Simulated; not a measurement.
**MgF (doublet): from Hartree-Fock to the top rungs at distance F1–Mg2 = 2.114 Å, 6-31G**

Aim: climb from Hartree-Fock through coupled cluster and multireference methods for MgF (doublet) at one geometry and basis, and see what each rung misses.

Program: an electronic-structure code, Gaussian basis. Level of theory: 6-31G, core rule «outside noble gas», up to 6 orbitals frozen. These are calculated values, not measurements.

Plan: UHF; CCSD(T) on ROHF; CCSD(T) on UHF; BCCD(T) on ROHF; CISD as a restricted active space (open shells left free, so some higher excitations enter); CCSDT(Q) on ROHF; CCSDT(Q) on UHF; CISDTQ; CCSDTQ on ROHF; CCSDTQ on UHF; CASSCF and MRCISD+Q, 3 electrons in 3 orbitals; CASSCF and NEVPT2, 3 electrons in 3 orbitals; Full CI.

28 further runs of the same task are left out: 14 for a known fault of the program, 9 that didn't finish, 5 set aside as unsound or not needed. Runs told in other sessions of the task aren't counted.

### 1 The system

The geometry derives from a PBE0/def2-TZVP stationary point (not a proven minimum). One bond is set to the value named and the two fragments are kept rigid.

2 atoms, charge 0, spin multiplicity 2.

Atoms are counted from 1 here; the program's logs count them from 0.

Bond lengths: F1–Mg2 2.114 Å.

In the tables R marks a restricted open-shell determinant and U an unrestricted one; 'pair' is the active space of 3 electrons in 3 orbitals; energies count from the table's Hartree-Fock row.

### 2 UHF

in.yaml reads:

```yaml
crystal:
  periodic: [false, false, false]
  atoms:
    - {symbol: F, position_ang: [0.000000, 0.000000, 0.000000]}
    - {symbol: Mg, position_ang: [0.000000, 0.000000, 2.114000]}
basis:
  gaussian: {orbitals: 6-31G}
magnetization: {spin_polarized: true, initial_magnetization: 1}
hamiltonian: {xc: hf}
output: {orbitals: {seedname: orbitals}}
```

Launch:

```console
$ dft run in.yaml --threads 1 --pin off --events-out ev --progress --plain --max-ram 2393MiB
```

Standard output:

```text
Functional definition: HF
  name "HF"
  cite "Fock, Z. Phys. 61, 126 (1930) doi:10.1007/BF01340294"
  parent pbe
  exchange = exact_x
  correlation = 0
210 factors; integrals over basis functions are off by at most 4.0e-4 eV
mean field evaluation 1: about -8134.5068 eV, gradient 2.4e1 eV
mean field evaluation 2: about -8134.5145 eV, gradient 2.4e1 eV
mean field evaluation 4: about -8137.0412 eV, gradient 1.7e0 eV
mean field evaluation 8: about -8137.1181 eV, gradient 3.4e-3 eV
mean field evaluation 16: about -8134.1728 eV, gradient 3.7e-1 eV
mean field -8137.11812680 eV, -299.0335756232 hartree, gradient 3.8e-5 eV, S^2 0.751377; 0 other end points of the search recorded, 0 dependent functions left out
reference -8137.11812680 eV, -299.0335756232 hartree; 11, 10 occupied and 11, 12 virtual orbitals, 210 factors
Total energy: -8137.11812680 eV, -299.0335756232 hartree
```

Run time: 0.12 s. Hardware: 1 thread of INTEL XEON PLATINUM 8581C at 2.30GHz, shared host.

From the report: ⟨S²⟩ of the determinant 0.751 (pure doublet: 0.75).

### 3 CCSD(T) on ROHF

in.yaml reads:

```yaml
crystal:
  periodic: [false, false, false]
  atoms:
    - {symbol: F, position_ang: [0.000000, 0.000000, 0.000000]}
    - {symbol: Mg, position_ang: [0.000000, 0.000000, 2.114000]}
basis:
  gaussian: {orbitals: 6-31G}
magnetization: {spin_polarized: false, initial_magnetization: 1}
correlation: {method: ccsd_t, electrons: outside_noble_gas}
```

Launched as before.

Standard output:

```text
Functional definition: HF
  name "HF"
  cite "Fock, Z. Phys. 61, 126 (1930) doi:10.1007/BF01340294"
  parent pbe
  exchange = exact_x
  correlation = 0
210 factors; integrals over basis functions are off by at most 4.0e-4 eV
mean field evaluation 1: about -8134.4559 eV, gradient 3.4e1 eV
mean field evaluation 2: about -8134.4624 eV, gradient 3.4e1 eV
mean field evaluation 4: about -8137.0686 eV, gradient 1.6e0 eV
mean field evaluation 8: about -8137.1114 eV, gradient 9.3e-4 eV
mean field evaluation 16: about -8137.0407 eV, gradient 1.6e0 eV
mean field evaluation 32: about -8134.1531 eV, gradient 4.4e-4 eV
mean field evaluation 64: about -8132.6513 eV, gradient 1.7e-3 eV
mean field evaluation 96: about -8130.2734 eV, gradient 4.2e1 eV
mean field evaluation 128: about -8129.3963 eV, gradient 6.3e-2 eV
mean field evaluation 160: about -8127.8326 eV, gradient 1.7e0 eV
mean field -8137.11137540 eV, -299.0333275138 hartree, gradient 2.7e-6 eV, S^2 0.750000; 3 other end points of the search recorded, 0 dependent functions left out
mean field evaluation 192: about -8137.1181 eV, gradient 3.4e-3 eV
determinant -8137.11137540 eV, -299.0333275138 hartree, with singles and doubles -8140.90149724 eV, -299.1726119224 hartree
determinant -8134.15307051 eV, -298.9246118143 hartree, with singles and doubles -8137.41617233 eV, -299.0445285944 hartree
6 core orbitals not correlated: weight in the atoms' cores, before any rotation towards them, 1.000 or more for the frozen orbitals, at most 0.000 for the correlated occupied ones
reference -8137.11137540 eV, -299.0333275138 hartree; 5, 4 occupied and 11, 12 virtual orbitals, 210 factors
second order -3.79006350 eV of doubles, -0.00285917 eV of singles
cycle   1  -3.79031630 eV  change   -1.9e-4 eV  update   1.4e-3
cycle   2  -3.79033481 eV  change   -1.9e-5 eV  update   1.0e-3
cycle   3  -3.79003227 eV  change    3.0e-4 eV  update   7.0e-4
cycle   4  -3.79045070 eV  change   -4.2e-4 eV  update   1.6e-4
cycle   5  -3.79060353 eV  change   -1.5e-4 eV  update   8.3e-5
cycle   6  -3.79061636 eV  change   -1.3e-5 eV  update   2.4e-5
cycle   7  -3.79061229 eV  change    4.1e-6 eV  update   9.6e-6
perturbative correction -0.06179893 eV, -0.0022710690 hartree
Total energy: -8140.96378663 eV, -299.1749010152 hartree
```

It took 0.45 s on 1 thread of INTEL XEON PLATINUM 8581C at 2.30GHz, shared host.

From the report: correlation -3.8524 eV; T1 0.030; largest double amplitude 0.05.

### 4 CCSD(T) on UHF

Changes to in.yaml since step 3:

```diff
@@ -7,3 +7,3 @@
   gaussian: {orbitals: 6-31G}
-magnetization: {spin_polarized: false, initial_magnetization: 1}
+magnetization: {spin_polarized: true, initial_magnetization: 1}
 correlation: {method: ccsd_t, electrons: outside_noble_gas}
```

The command is unchanged.

Standard output:

```text
Functional definition: HF
  name "HF"
  cite "Fock, Z. Phys. 61, 126 (1930) doi:10.1007/BF01340294"
  parent pbe
  exchange = exact_x
  correlation = 0
210 factors; integrals over basis functions are off by at most 4.0e-4 eV
mean field evaluation 1: about -8134.5068 eV, gradient 2.4e1 eV
mean field evaluation 2: about -8134.5145 eV, gradient 2.4e1 eV
mean field evaluation 4: about -8137.0412 eV, gradient 1.7e0 eV
mean field evaluation 8: about -8137.1181 eV, gradient 3.4e-3 eV
mean field evaluation 16: about -8137.0151 eV, gradient 1.7e0 eV
mean field evaluation 32: about -8134.1679 eV, gradient 1.8e-1 eV
mean field evaluation 64: about -8130.6847 eV, gradient 1.4e0 eV
mean field evaluation 96: about -8131.5269 eV, gradient 2.5e-4 eV
mean field evaluation 128: about -8134.1743 eV, gradient 8.8e-4 eV
mean field evaluation 160: about -8132.3425 eV, gradient 3.6e0 eV
mean field evaluation 192: about -8134.1743 eV, gradient 4.9e-3 eV
mean field evaluation 224: about -8132.7523 eV, gradient 7.4e-2 eV
mean field evaluation 256: about -8131.4721 eV, gradient 7.2e-3 eV
mean field evaluation 288: about -8134.1743 eV, gradient 7.0e-6 eV
mean field -8137.11812680 eV, -299.0335756232 hartree, gradient 2.8e-6 eV, S^2 0.751377; 5 other end points of the search recorded, 0 dependent functions left out
determinant -8137.11812680 eV, -299.0335756232 hartree, with singles and doubles -8140.90224821 eV, -299.1726395200 hartree
determinant -8134.17429998 eV, -298.9253919828 hartree, with singles and doubles -8137.41653789 eV, -299.0445420285 hartree
6 core orbitals not correlated: weight in the atoms' cores, before any rotation towards them, 1.000 or more for the frozen orbitals, at most 0.000 for the correlated occupied ones
reference -8137.11812680 eV, -299.0335756232 hartree; 5, 4 occupied and 11, 12 virtual orbitals, 210 factors
second order -3.79199466 eV of doubles, -0.00000000 eV of singles
cycle   1  -3.78402331 eV  change    9.8e-5 eV  update   1.3e-3
cycle   2  -3.78404725 eV  change   -2.4e-5 eV  update   8.8e-4
cycle   3  -3.78363825 eV  change    4.1e-4 eV  update   6.2e-4
cycle   4  -3.78404306 eV  change   -4.0e-4 eV  update   1.4e-4
cycle   5  -3.78416695 eV  change   -1.2e-4 eV  update   7.8e-5
cycle   6  -3.78417860 eV  change   -1.2e-5 eV  update   2.2e-5
cycle   7  -3.78416727 eV  change    1.1e-5 eV  update   9.9e-6
cycle   8  -3.78416320 eV  change    4.1e-6 eV  update   3.8e-6
perturbative correction -0.06214379 eV, -0.0022837420 hartree
Total energy: -8140.96443379 eV, -299.1749247977 hartree
```

Run time: 0.48 s. Hardware: 1 thread of INTEL XEON PLATINUM 8581C at 2.30GHz, shared host.

From the report: ⟨S²⟩ of the determinant 0.751 (pure doublet: 0.75); correlation -3.8463 eV; T1 0.028; largest double amplitude 0.05.

### 5 BCCD(T) on ROHF

in.yaml reads:

```yaml
crystal:
  periodic: [false, false, false]
  atoms:
    - {symbol: F, position_ang: [0.000000, 0.000000, 0.000000]}
    - {symbol: Mg, position_ang: [0.000000, 0.000000, 2.114000]}
basis:
  gaussian: {orbitals: 6-31G}
magnetization: {spin_polarized: false, initial_magnetization: 1}
correlation: {method: bccd_t, electrons: outside_noble_gas}
```

Same command.

Standard output:

```text
Functional definition: HF
  name "HF"
  cite "Fock, Z. Phys. 61, 126 (1930) doi:10.1007/BF01340294"
  parent pbe
  exchange = exact_x
  correlation = 0
210 factors; integrals over basis functions are off by at most 4.0e-4 eV
mean field evaluation 1: about -8134.4559 eV, gradient 3.4e1 eV
mean field evaluation 2: about -8134.4624 eV, gradient 3.4e1 eV
mean field evaluation 4: about -8137.0686 eV, gradient 1.6e0 eV
mean field evaluation 8: about -8137.1114 eV, gradient 9.3e-4 eV
mean field evaluation 16: about -8137.0407 eV, gradient 1.6e0 eV
mean field evaluation 32: about -8134.1531 eV, gradient 4.4e-4 eV
mean field evaluation 64: about -8132.6513 eV, gradient 1.7e-3 eV
mean field evaluation 96: about -8130.2734 eV, gradient 4.2e1 eV
mean field evaluation 128: about -8129.3963 eV, gradient 6.3e-2 eV
mean field evaluation 160: about -8127.8326 eV, gradient 1.7e0 eV
mean field -8137.11137540 eV, -299.0333275138 hartree, gradient 2.7e-6 eV, S^2 0.750000; 3 other end points of the search recorded, 0 dependent functions left out
mean field evaluation 192: about -8137.1181 eV, gradient 3.4e-3 eV
determinant -8137.11137540 eV, -299.0333275138 hartree, with singles and doubles -8140.90149724 eV, -299.1726119224 hartree
determinant -8134.15307051 eV, -298.9246118143 hartree, with singles and doubles -8137.41617233 eV, -299.0445285944 hartree
6 core orbitals not correlated: weight in the atoms' cores, before any rotation towards them, 1.000 or more for the frozen orbitals, at most 0.000 for the correlated occupied ones
reference -8137.11137540 eV, -299.0333275138 hartree; 5, 4 occupied and 11, 12 virtual orbitals, 210 factors
second order -3.79006350 eV of doubles, -0.00285917 eV of singles
cycle   1  -3.75297196 eV  change    3.7e-2 eV  update   1.8e-2
cycle   2  -3.75396389 eV  change   -9.9e-4 eV  update   5.3e-3
cycle   3  -3.75677640 eV  change   -2.8e-3 eV  update   2.2e-3
cycle   4  -3.75531956 eV  change    1.5e-3 eV  update   5.4e-4
cycle   5  -3.75573811 eV  change   -4.2e-4 eV  update   3.4e-4
cycle   6  -3.75562518 eV  change    1.1e-4 eV  update   1.9e-4
cycle   7  -3.75570370 eV  change   -7.9e-5 eV  update   9.2e-5
cycle   8  -3.75566124 eV  change    4.2e-5 eV  update   4.9e-5
cycle   9  -3.75565611 eV  change    5.1e-6 eV  update   1.3e-5
cycle  10  -3.75566136 eV  change   -5.3e-6 eV  update   6.3e-6
perturbative correction -0.10267473 eV, -0.0037732266 hartree
Total energy: -8140.96971149 eV, -299.1751187498 hartree
```

Wall time 0.54 s (1 thread of INTEL XEON PLATINUM 8581C at 2.30GHz, shared host).

From the report: correlation -3.8583 eV; largest double amplitude 0.05.

### 6 CISD as a restricted active space (open shells left free, so some higher excitations enter)

Changes to in.yaml since step 5:

```diff
@@ -8,2 +8,2 @@
 magnetization: {spin_polarized: false, initial_magnetization: 1}
-correlation: {method: bccd_t, electrons: outside_noble_gas}
+correlation: {active_space: {ras: {orbitals: [4, 1, 11], electrons: 9, max_holes: 2, max_particles: 2}, fixed_orbitals: true}}
```

Same command.

Standard output:

```text
Functional definition: HF
  name "HF"
  cite "Fock, Z. Phys. 61, 126 (1930) doi:10.1007/BF01340294"
  parent pbe
  exchange = exact_x
  correlation = 0
210 factors; integrals over basis functions are off by at most 4.0e-4 eV
mean field evaluation 1: about -8134.4559 eV, gradient 3.4e1 eV
mean field evaluation 2: about -8134.4624 eV, gradient 3.4e1 eV
mean field evaluation 4: about -8137.0686 eV, gradient 1.6e0 eV
mean field evaluation 8: about -8137.1114 eV, gradient 9.3e-4 eV
mean field evaluation 16: about -8134.1531 eV, gradient 4.4e-4 eV
mean field -8137.11137540 eV, -299.0333275138 hartree, gradient 2.7e-6 eV, S^2 0.750000; 3 other end points of the search recorded, 0 dependent functions left out
reference -8137.11137540 eV, -299.0333275138 hartree; 11, 10 occupied and 11, 12 virtual orbitals, 210 factors
state -8140.75476164 eV, -299.1672194886 hartree
Total energy: -8140.75476164 eV, -299.1672194886 hartree
```

Run time: 0.39 s. Hardware: 1 thread of INTEL XEON PLATINUM 8581C at 2.30GHz, shared host.

From the report: 1,454 determinants.

### 7 CCSDT(Q) on ROHF

Changes to in.yaml since step 6:

```diff
@@ -8,2 +8,2 @@
 magnetization: {spin_polarized: false, initial_magnetization: 1}
-correlation: {active_space: {ras: {orbitals: [4, 1, 11], electrons: 9, max_holes: 2, max_particles: 2}, fixed_orbitals: true}}
+correlation: {method: ccsdt_q, electrons: outside_noble_gas}
```

Launched as before.

Standard output:

```text
Functional definition: HF
  name "HF"
  cite "Fock, Z. Phys. 61, 126 (1930) doi:10.1007/BF01340294"
  parent pbe
  exchange = exact_x
  correlation = 0
386 factors; integrals over basis functions are off by at most 5.6e-8 eV
mean field evaluation 1: about -8134.4559 eV, gradient 3.4e1 eV
mean field evaluation 2: about -8134.4625 eV, gradient 3.4e1 eV
mean field evaluation 4: about -8137.0687 eV, gradient 1.6e0 eV
mean field evaluation 8: about -8137.1114 eV, gradient 9.3e-4 eV
mean field evaluation 16: about -8137.0407 eV, gradient 1.6e0 eV
mean field evaluation 32: about -8134.1532 eV, gradient 4.4e-4 eV
mean field evaluation 64: about -8132.6514 eV, gradient 1.7e-3 eV
mean field evaluation 96: about -8130.2736 eV, gradient 4.2e1 eV
mean field evaluation 128: about -8129.3971 eV, gradient 6.2e-2 eV
mean field evaluation 160: about -8127.8329 eV, gradient 1.7e0 eV
mean field -8137.11143276 eV, -299.0333296215 hartree, gradient 2.7e-6 eV, S^2 0.750000; 3 other end points of the search recorded, 0 dependent functions left out
mean field evaluation 192: about -8137.1182 eV, gradient 4.4e-3 eV
determinant -8137.11143276 eV, -299.0333296215 hartree, with singles and doubles -8140.90161532 eV, -299.1726162615 hartree
determinant -8134.15315919 eV, -298.9246150731 hartree, with singles and doubles -8137.41632891 eV, -299.0445343485 hartree
6 core orbitals not correlated: weight in the atoms' cores, before any rotation towards them, 1.000 or more for the frozen orbitals, at most 0.000 for the correlated occupied ones
reference -8137.11143276 eV, -299.0333296215 hartree; 5, 4 occupied and 11, 12 virtual orbitals, 386 factors
second order -3.79013790 eV of doubles, -0.00285928 eV of singles
cycle   1  -3.60073044 eV  change    1.9e-1 eV  update   9.6e-2
cycle   2  -3.75296233 eV  change   -1.5e-1 eV  update   6.9e-2
cycle   3  -3.83001419 eV  change   -7.7e-2 eV  update   3.0e-2
cycle   4  -3.86638654 eV  change   -3.6e-2 eV  update   1.9e-2
cycle   5  -3.86344264 eV  change    2.9e-3 eV  update   7.2e-3
cycle   6  -3.85799498 eV  change    5.4e-3 eV  update   5.8e-3
cycle   7  -3.85980712 eV  change   -1.8e-3 eV  update   2.3e-3
cycle   8  -3.86167177 eV  change   -1.9e-3 eV  update   1.4e-3
cycle   9  -3.86148742 eV  change    1.8e-4 eV  update   6.7e-4
cycle  10  -3.86158723 eV  change   -1.0e-4 eV  update   4.9e-4
cycle  11  -3.86161377 eV  change   -2.7e-5 eV  update   2.0e-4
cycle  12  -3.86156512 eV  change    4.9e-5 eV  update   9.7e-5
cycle  13  -3.86155480 eV  change    1.0e-5 eV  update   7.8e-5
cycle  14  -3.86156638 eV  change   -1.2e-5 eV  update   2.3e-5
cycle  15  -3.86157117 eV  change   -4.8e-6 eV  update   1.5e-5
cycle  16  -3.86156712 eV  change    4.1e-6 eV  update   1.0e-5
cycle  17  -3.86156508 eV  change    2.0e-6 eV  update   7.5e-6
cycle  18  -3.86156211 eV  change    3.0e-6 eV  update   4.4e-6
cycle  19  -3.86155973 eV  change    2.4e-6 eV  update   2.3e-6
cycle  20  -3.86155958 eV  change    1.5e-7 eV  update   1.4e-6
cycle  21  -3.86155952 eV  change    6.1e-8 eV  update   8.8e-7
perturbative correction -0.00941301 eV, -0.0003459216 hartree
Total energy: -8140.98240528 eV, -299.1755852379 hartree
```

Wall time 2.8 s (1 thread of INTEL XEON PLATINUM 8581C at 2.30GHz, shared host).

From the report: correlation -3.8710 eV; T1 0.029; largest double amplitude 0.05.

### 8 CCSDT(Q) on UHF

Changes to in.yaml since step 7:

```diff
@@ -7,3 +7,3 @@
   gaussian: {orbitals: 6-31G}
-magnetization: {spin_polarized: false, initial_magnetization: 1}
+magnetization: {spin_polarized: true, initial_magnetization: 1}
 correlation: {method: ccsdt_q, electrons: outside_noble_gas}
```

Same command.

Standard output:

```text
Functional definition: HF
  name "HF"
  cite "Fock, Z. Phys. 61, 126 (1930) doi:10.1007/BF01340294"
  parent pbe
  exchange = exact_x
  correlation = 0
386 factors; integrals over basis functions are off by at most 5.6e-8 eV
mean field evaluation 1: about -8134.5067 eV, gradient 2.4e1 eV
mean field evaluation 2: about -8134.5146 eV, gradient 2.4e1 eV
mean field evaluation 4: about -8137.0412 eV, gradient 1.7e0 eV
mean field evaluation 8: about -8137.1182 eV, gradient 3.4e-3 eV
mean field evaluation 16: about -8137.0151 eV, gradient 1.7e0 eV
mean field evaluation 32: about -8134.1679 eV, gradient 1.8e-1 eV
mean field evaluation 64: about -8130.6852 eV, gradient 1.4e0 eV
mean field evaluation 96: about -8131.5270 eV, gradient 2.1e-4 eV
mean field evaluation 128: about -8134.1744 eV, gradient 8.8e-4 eV
mean field evaluation 160: about -8132.3426 eV, gradient 3.6e0 eV
mean field evaluation 192: about -8134.1744 eV, gradient 4.9e-3 eV
mean field evaluation 224: about -8132.7524 eV, gradient 7.4e-2 eV
mean field evaluation 256: about -8131.4722 eV, gradient 7.2e-3 eV
mean field evaluation 288: about -8134.1744 eV, gradient 7.0e-6 eV
mean field -8137.11818445 eV, -299.0335777416 hartree, gradient 2.8e-6 eV, S^2 0.751377; 5 other end points of the search recorded, 0 dependent functions left out
determinant -8137.11818445 eV, -299.0335777416 hartree, with singles and doubles -8140.90236587 eV, -299.1726438440 hartree
determinant -8134.17439019 eV, -298.9253952980 hartree, with singles and doubles -8137.41669375 eV, -299.0445477560 hartree
6 core orbitals not correlated: weight in the atoms' cores, before any rotation towards them, 1.000 or more for the frozen orbitals, at most 0.000 for the correlated occupied ones
reference -8137.11818445 eV, -299.0335777416 hartree; 5, 4 occupied and 11, 12 virtual orbitals, 386 factors
second order -3.79206894 eV of doubles, -0.00000000 eV of singles
cycle   1  -3.59815468 eV  change    1.9e-1 eV  update   9.6e-2
cycle   2  -3.74986694 eV  change   -1.5e-1 eV  update   6.9e-2
cycle   3  -3.82532476 eV  change   -7.5e-2 eV  update   2.9e-2
cycle   4  -3.86013113 eV  change   -3.5e-2 eV  update   1.8e-2
cycle   5  -3.85733615 eV  change    2.8e-3 eV  update   6.8e-3
cycle   6  -3.85208710 eV  change    5.2e-3 eV  update   5.5e-3
cycle   7  -3.85371809 eV  change   -1.6e-3 eV  update   2.2e-3
cycle   8  -3.85545389 eV  change   -1.7e-3 eV  update   1.4e-3
cycle   9  -3.85526829 eV  change    1.9e-4 eV  update   6.3e-4
cycle  10  -3.85536772 eV  change   -9.9e-5 eV  update   4.5e-4
cycle  11  -3.85538534 eV  change   -1.8e-5 eV  update   1.8e-4
cycle  12  -3.85533979 eV  change    4.6e-5 eV  update   8.9e-5
cycle  13  -3.85532982 eV  change    1.0e-5 eV  update   7.1e-5
cycle  14  -3.85534019 eV  change   -1.0e-5 eV  update   2.1e-5
cycle  15  -3.85534437 eV  change   -4.2e-6 eV  update   1.4e-5
cycle  16  -3.85534090 eV  change    3.5e-6 eV  update   9.5e-6
cycle  17  -3.85533882 eV  change    2.1e-6 eV  update   7.1e-6
cycle  18  -3.85533618 eV  change    2.6e-6 eV  update   3.8e-6
cycle  19  -3.85533401 eV  change    2.2e-6 eV  update   2.2e-6
cycle  20  -3.85533378 eV  change    2.4e-7 eV  update   1.3e-6
cycle  21  -3.85533382 eV  change   -4.0e-8 eV  update   7.9e-7
perturbative correction -0.01507487 eV, -0.0005539911 hartree
Total energy: -8140.98859313 eV, -299.1758126372 hartree
```

It took 2.5 s on 1 thread of INTEL XEON PLATINUM 8581C at 2.30GHz, shared host.

From the report: ⟨S²⟩ of the determinant 0.751 (pure doublet: 0.75); correlation -3.8704 eV; T1 0.027; largest double amplitude 0.05.

### 9 CISDTQ

in.yaml reads:

```yaml
crystal:
  periodic: [false, false, false]
  atoms:
    - {symbol: F, position_ang: [0.000000, 0.000000, 0.000000]}
    - {symbol: Mg, position_ang: [0.000000, 0.000000, 2.114000]}
basis:
  gaussian: {orbitals: 6-31G}
magnetization: {spin_polarized: false, initial_magnetization: 1}
correlation: {active_space: {ras: {orbitals: [4, 1, 11], electrons: 9, max_holes: 4, max_particles: 4}, fixed_orbitals: true}}
```

Same command.

Standard output:

```text
Functional definition: HF
  name "HF"
  cite "Fock, Z. Phys. 61, 126 (1930) doi:10.1007/BF01340294"
  parent pbe
  exchange = exact_x
  correlation = 0
210 factors; integrals over basis functions are off by at most 4.0e-4 eV
mean field evaluation 1: about -8134.4559 eV, gradient 3.4e1 eV
mean field evaluation 2: about -8134.4624 eV, gradient 3.4e1 eV
mean field evaluation 4: about -8137.0686 eV, gradient 1.6e0 eV
mean field evaluation 8: about -8137.1114 eV, gradient 9.3e-4 eV
mean field evaluation 16: about -8134.1531 eV, gradient 4.4e-4 eV
mean field -8137.11137540 eV, -299.0333275138 hartree, gradient 2.7e-6 eV, S^2 0.750000; 3 other end points of the search recorded, 0 dependent functions left out
reference -8137.11137540 eV, -299.0333275138 hartree; 11, 10 occupied and 11, 12 virtual orbitals, 210 factors
state -8140.97464544 eV, -299.1753000692 hartree
Total energy: -8140.97464544 eV, -299.1753000692 hartree
```

Wall time 3.1 s (1 thread of INTEL XEON PLATINUM 8581C at 2.30GHz, shared host).

From the report: 130,958 determinants.

(Continued in part 2 of 2.)

Hardware used for the timed runs behind this: one thread of Intel Xeon Platinum 8581C. The machines were shared with other jobs. The program was a development build.
